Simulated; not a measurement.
According to plane-wave PAW HSE06, Li2O in the anti-fluorite structure (Fm-3m) relaxes to a = 4.567 Å. O has 8 nearest neighbours from 1.98 Å (cubic); Li has 4 nearest neighbours from 1.98 Å (tetrahedral).

The Kohn–Sham gap is 6.66 eV (indirect). The valence maximum lies at Γ and the conduction minimum at X (3 equivalent valleys).

An equation-of-state fit gives a bulk modulus of 88.4 GPa. Bader charges are O -1.73, Li +0.86 e.

Measured, for comparison: gap (eV) 8.00 [temperature not stated; as given in arXiv:1807.05623] against 6.66; a (Å) 4.573 [0 K or low temperature; as given in Alok Shukla, Michael Dolg, Peter Fulde et al., The Journal of Chemical Physics (1998), arXiv:cond-mat/9803380] against 4.567; B₀ (GPa) 89.0 [0 K or low temperature; as given in Alok Shukla, Michael Dolg, Peter Fulde et al., The Journal of Chemical Physics (1998), arXiv:cond-mat/9803380] against 88.4. The calculation is for a static lattice.

Symmetry was held in the HSE06 relaxation. The hybrid was solved on a coarse mesh, the path and, where they were found, the r²SCAN edge points; its band edges are the extreme levels among these.

Potentials: the later of the program's two PAW sets.
